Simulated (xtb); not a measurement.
Input for xtb: GFN2-xTB on B2, 2S+1 = 3, a point of a bond scan (R = 2.117 Å).

```
$ xtb mol.xyz --gfn 2 --sp --chrg 0 --uhf 2
2

B     -0.00000000    -0.00000000    -0.78400271
B      0.00000000     0.00000000     1.33280461
```

It printed:

```
[...]
           -------------------------------------------------
          |                Calculation Setup                |
           -------------------------------------------------



molecular fragmentation (1/2 indicates fragments):
12
# atoms in fragment 1/2:     1     1
 fragment masses (1/2) :       10.81       10.81
CMA distance (Bohr)    :   4.000
constraining FC (au)   :  0.0500

           -------------------------------------------------
          |                 G F N 2 - x T B                 |
           -------------------------------------------------

        Reference                      10.1021/acs.jctc.8b01176
      * Hamiltonian:
        H0-scaling (s, p, d)           1.850000    2.230000    2.230000
        zeta-weighting                 0.500000
      * Dispersion:
        s8                             2.700000
        a1                             0.520000
        a2                             5.000000
        s9                             5.000000
      * Repulsion:
        kExp                           1.500000    1.000000
        rExp                           1.000000
      * Coulomb:
        alpha                          2.000000
        third order                    shell-resolved
        anisotropic                    true
        a3                             3.000000
        a5                             4.000000
        cn-shift                       1.200000
        cn-exp                         4.000000
        max-rad                        5.000000


          ...................................................
          :                      SETUP                      :
          :.................................................:
          :  # basis functions                   8          :
          :  # atomic orbitals                   8          :
          :  # shells                            4          :
          :  # electrons                         6          :
          :  max. iterations                   250          :
          :  Hamiltonian                  GFN2-xTB          :
          :  restarted?                      false          :
          :  GBSA solvation                  false          :
          :  PC potential                    false          :
          :  electronic temp.          300.0000000     K    :
          :  accuracy                    1.0000000          :
          :  -> integral cutoff          0.2500000E+02      :
          :  -> integral neglect         0.1000000E-07      :
          :  -> SCF convergence          0.1000000E-05 Eh   :
          :  -> wf. convergence          0.1000000E-03 e    :
          :  Broyden damping             0.4000000          :
          :  net charge                          0          :
          :  unpaired electrons                  2          :
          ...................................................

 iter      E             dE          RMSdq      gap      omega  full diag
   1     -2.0357852 -0.203579E+01  0.214E+01    0.00       0.0  T
   2     -2.0364296 -0.644398E-03  0.140E+01    0.00       1.0  T
   3     -2.0368506 -0.421008E-03  0.156E+00    0.00       1.0  T
   4     -2.0368594 -0.879068E-05  0.999E-01    0.00       1.0  T
   5     -2.0368603 -0.912504E-06  0.105E-01    0.00       1.0  T
   6     -2.0368603  0.708929E-09  0.108E-01    0.00       1.0  T
   7     -2.0368603 -0.108357E-07  0.862E-03    0.00       8.2  T
   8     -2.0368603  0.994213E-08  0.158E-03    0.00      44.9  T
   9     -2.0368603 -0.101404E-07  0.753E-05    0.00     939.4  T
  10     -2.0368603 -0.976996E-14  0.350E-08    0.00  100000.0  T

   *** convergence criteria satisfied after 10 iterations ***

         #    Occupation            Energy/Eh            Energy/eV
      -------------------------------------------------------------
         1        2.0000           -0.3665732              -9.9750
         2        2.0000           -0.2923618              -7.9556
         3        0.9983           -0.2670495              -7.2668
         4        0.5008           -0.2609705              -7.1014 (HOMO)
         5        0.5008           -0.2609705              -7.1014 (LUMO)
         6                         -0.2016082              -5.4860
         7                         -0.2016082              -5.4860
         8                         -0.0234025              -0.6368
      -------------------------------------------------------------
                  HL-Gap            0.0000000 Eh            0.0000 eV
             Fermi-level           -0.2703373 Eh           -7.3563 eV

 transition dipole moment (au) for excitation:           3           4
     X       Y       Z
   0.3098  -0.3473  -0.0000  total (au/Debye):    0.465   1.183
 dE (eV)             :    0.165
 oscillator strength :  0.12413E-02

 SCC (total)                   0 d,  0 h,  0 min,  0.003 sec
 SCC setup                      ...        0 min,  0.000 sec (  5.631%)
 Dispersion                     ...        0 min,  0.000 sec (  2.599%)
 classical contributions        ...        0 min,  0.000 sec (  1.118%)
 integral evaluation            ...        0 min,  0.000 sec (  8.539%)
 iterations                     ...        0 min,  0.002 sec ( 57.050%)
 molecular gradient             ...        0 min,  0.000 sec ( 10.022%)
 printout                       ...        0 min,  0.000 sec ( 14.122%)

         :::::::::::::::::::::::::::::::::::::::::::::::::::::
         ::                     SUMMARY                     ::
         :::::::::::::::::::::::::::::::::::::::::::::::::::::
         :: total energy              -2.036642502152 Eh    ::
         :: gradient norm              0.107646287737 Eh/a0 ::
         :: HOMO-LUMO gap              0.000000000000 eV    ::
         ::.................................................::
         :: SCC energy                -2.036860309972 Eh    ::
         :: -> isotropic ES            0.001548056422 Eh    ::
         :: -> anisotropic ES          0.000002186064 Eh    ::
         :: -> anisotropic XC         -0.005997787032 Eh    ::
         :: -> dispersion             -0.000796667288 Eh    ::
         :: repulsion energy           0.000217807820 Eh    ::
         :: add. restraining           0.000000000000 Eh    ::
         :: total charge              -0.000000000000 e     ::
         :::::::::::::::::::::::::::::::::::::::::::::::::::::

           -------------------------------------------------
          |                Property Printout                |
           -------------------------------------------------

    * Orbital Energies and Occupations

         #    Occupation            Energy/Eh            Energy/eV
      -------------------------------------------------------------
         1        2.0000           -0.3665732              -9.9750
         2        2.0000           -0.2923618              -7.9556
         3        0.9983           -0.2670495              -7.2668
         4        0.5008           -0.2609705              -7.1014 (HOMO)
         5        0.5008           -0.2609705              -7.1014 (LUMO)
         6                         -0.2016082              -5.4860
         7                         -0.2016082              -5.4860
         8                         -0.0234025              -0.6368
      -------------------------------------------------------------
                  HL-Gap            0.0000000 Eh            0.0000 eV
             Fermi-level           -0.2703373 Eh           -7.3563 eV

     #   Z          covCN         q      C6AA      α(0)
     1   5 B        0.364     0.000   100.807    21.302
     2   5 B        0.364    -0.000   100.807    21.302

 Mol. C6AA /au·bohr⁶  :        403.228837
 Mol. C8AA /au·bohr⁸  :      16067.215892
 Mol. α(0) /au        :         42.603313
Note: The following floating-point exceptions are signalling: IEEE_DENORMAL
normal termination of xtb


Wiberg/Mayer (AO) data.
largest (>0.10) Wiberg bond orders for each atom

 ---------------------------------------------------------------------------
     #   Z sym  total        # sym  WBO       # sym  WBO       # sym  WBO
 ---------------------------------------------------------------------------
     1   5 B    1.529 --     2 B    1.529
     2   5 B    1.529 --     1 B    1.529
 ---------------------------------------------------------------------------

Topologies differ in total number of bonds
Writing topology from bond orders to xtbtopo.mol

molecular dipole:
                 x           y           z       tot (Debye)
 q only:        0.000       0.000      -0.000
   full:       -0.000       0.000       0.000       0.000
molecular quadrupole (traceless):
                xx          xy          yy          xz          yz          zz
 q only:        0.000       0.000       0.000       0.000       0.000      -0.000
  q+dip:        0.132       0.000       0.132       0.000       0.000      -0.265
   full:        1.984       0.000       1.984       0.000       0.000      -3.967


           -------------------------------------------------
          | TOTAL ENERGY               -2.036642502152 Eh   |
          | GRADIENT NORM               0.107646287737 Eh/α |
          | HOMO-LUMO GAP               0.000000000000 eV   |
           -------------------------------------------------

------------------------------------------------------------------------
------------------------------------------------------------------------
 total:
 SCF:
```

The run finished.

Cost: very roughly 0.06 core-seconds.
